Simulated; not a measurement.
Problem. MgF₂ (rutile, P4_2/mnm) is relaxed with DFT-r²SCAN with PAW potentials. What lattice parameters of the conventional cell result?

Solution. a = 4.626 Å, c = 3.049 Å.

Problem. Give the free coordinates with the occupied sites.

Solution. In one choice of origin and axes:

```
atom  site  symmetry       x       y       z
----  ----  --------  ------  ------  ------
Mg      2a      m.mm  0.0000  0.0000  0.0000
F       4f      m.2m  0.3029  0.3029  0.0000
```

Problem. Is it a metal or does it have a gap at this level?

Solution. A gap of 8.06 eV, direct.

Measured, for comparison: gap (eV) 12.40 [temperature not stated; as given in Andrés Aguado, Andrés Ayuela, José M. López et al., Journal of the Physical Society of Japan (1999), arXiv:cond-mat/9901145] against 8.06; HSE06 9.45. The calculation is for a static lattice.

The r²SCAN relaxation kept the symmetry of its start.

Potentials: the earlier of the program's two PAW sets. The files were generated under PBE; for other functionals the program regenerates the frozen cores, and for LDA and PBEsol the local potential too.
